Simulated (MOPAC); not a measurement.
A run for MOPAC: PM3 on SH, 2S+1 = 2, a point of a bond scan (R = 4.312 Å).

```
PM3 1SCF PRECISE CHARGE=0 UHF MS=0.5 THREADS=1
HS

S     -0.00000000 1    -0.00000000 1    -0.07925626 1
H      0.00000000 1     0.00000000 1     4.23228448 1
```

Output:

```
*******************************************************************************
 **                                                                           **
 **                              MOPAC v23.2.5                                **
 **                                                                           **
 *******************************************************************************
 ** MOPAC's Digital Object Identifier: https://doi.org/10.5281/zenodo.6511958 **
 **                                                                           **
 ** Please cite the open-source release paper for use of this MOPAC version:  **
 ** J. E. Moussa and J. J. P. Stewart (2026)                                  **
 ** MOPAC: An open-source semiempirical molecular orbital program             **
 ** J. Open Source Softw., 11(119), 8025, https://doi.org/10.21105/joss.08025 **
 *******************************************************************************

                              PM3 CALCULATION RESULTS

 *******************************************************************************
 *  PM3        - The PM3 Hamiltonian to be used
 *  UHF        - UNRESTRICTED HARTREE-FOCK CALCULATION
 *
 *
 *
 *                 CHARGE ON SYSTEM = 0
 *
 *
 *
 *  MS=        - IN MECI, MAGNETIC COMPONENT OF SPIN =  0.5
 *  PRECISE    - TIGHTER CRITERIA TO BE USED
 *  1SCF       - DO 1 SCF AND THEN STOP
 *  THREADS=1  - MULTI-THREADING NOT USED
 *  T=         - A TIME OF 172800.0 SECONDS REQUESTED
 *  DUMP=N     - RESTART FILE WRITTEN EVERY 7200.0 SECONDS REQUESTED
 *******************************************************************************
PM3 1SCF PRECISE CHARGE=0 UHF MS=0.5 THREADS=1
 HS

   ATOM   CHEMICAL          X               Y               Z
  NUMBER   SYMBOL      (ANGSTROMS)     (ANGSTROMS)     (ANGSTROMS)

     1       S         -0.00000000  *  -0.00000000  *  -0.07925626  *
     2       H          0.00000000  *   0.00000000  *   4.23228448  *



          CARTESIAN COORDINATES

    NO.       ATOM           X           Y           Z

     1         S         -0.0000     -0.0000     -0.0793
     2         H          0.0000      0.0000      4.2323

  H: (PM3): J. J. P. STEWART, J. COMP. CHEM. 10, 209 (1989).
  S: (PM3): J. J. P. STEWART, J. COMP. CHEM. 10, 209 (1989).

           Empirical Formula: H S  =     2 atoms



      MOLECULAR POINT GROUP   :   C*v


          UHF CALCULATION, NO. OF ALPHA ELECTRONS =    4
                           NO. OF BETA  ELECTRONS =    3

 -------------------------------------------------------------------------------
 PM3 1SCF PRECISE CHARGE=0 UHF MS=0.5 THREADS=1
 HS



     1SCF WAS SPECIFIED, SO BFGS WAS NOT USED
     SCF FIELD WAS ACHIEVED


                              PM3 CALCULATION
                                                       MOPAC v23.2.5 Linux




          FINAL HEAT OF FORMATION =        118.47766 KCAL/MOL =     495.71053 KJ/MOL


          COSMO AREA              =         80.45 SQUARE ANGSTROMS
          COSMO VOLUME            =         54.46 CUBIC ANGSTROMS

          IONIZATION POTENTIAL    =          8.953684 EV
          ALPHA SOMO LUMO (EV)    =        -10.951  1.677
          BETA  SOMO LUMO (EV)    =         -8.954 -1.982
          NO. OF ALPHA ELECTRONS  =          4
          NO. OF BETA  ELECTRONS  =          3
          MOLECULAR WEIGHT        =         33.0679         POINT GROUP:  C*v

          MOLECULAR DIMENSIONS (Angstroms)

            Atom       Atom       Distance
            H     2    S     1     4.31154
            H     2    S     1     0.00000
            S     1    H     2     0.00000


          SCF CALCULATIONS        =          1





   ATOM   CHEMICAL          X               Y               Z
  NUMBER   SYMBOL      (ANGSTROMS)     (ANGSTROMS)     (ANGSTROMS)

     1       S         -0.00000000  *  -0.00000000  *  -0.07925626  *
     2       H          0.00000000  *   0.00000000  *   4.23228448  *

                             CARTESIAN COORDINATES

   1    S       -0.000000000    -0.000000000    -0.079256260
   2    H        0.000000000     0.000000000     4.232284480


           Empirical Formula: H S  =     2 atoms



      MOLECULAR POINT GROUP   :   C*v


          ALPHA EIGENVALUES
 -25.91201 -12.94955 -12.94927 -10.95135   1.67660


           BETA EIGENVALUES
 -17.82983 -13.11643  -8.95368  -1.98240  -1.98192


              NET ATOMIC CHARGES AND DIPOLE CONTRIBUTIONS

  ATOM NO.   TYPE          CHARGE      No. of ELECS.   s-Pop       p-Pop
    1          S          -0.000073        6.0001     1.99999     4.00008
    2          H           0.000073        0.9999     0.99993
 DIPOLE           X         Y         Z       TOTAL
 POINT-CHG.     0.000     0.000     0.002     0.002
 HYBRID         0.000     0.000     0.000     0.000
 SUM            0.000     0.000     0.002     0.002


          ATOMIC ORBITAL ELECTRON POPULATIONS

     Atom    s        px        py        pz
    1  S   1.99999   2.00000   1.00000   1.00008
    2  H   0.99993


                    (SZ)    =    0.500000
                    (S**2)  =    1.749560


          ATOMIC ORBITAL SPIN POPULATIONS

    Atom   Total    s     px     py     pz
         Atomic
    1  S  1.9998 -0.000  0.000  1.000  1.000
    2  H -0.9998 -1.000

 **********************
 *                    *
 * JOB ENDED NORMALLY *
 *                    *
 **********************




 == MOPAC DONE ==
```

The run finished. Its determinant has ⟨S²⟩ = 1.75, a mixture of spin states.

Cost: about 0.05 core-seconds (a rough figure).
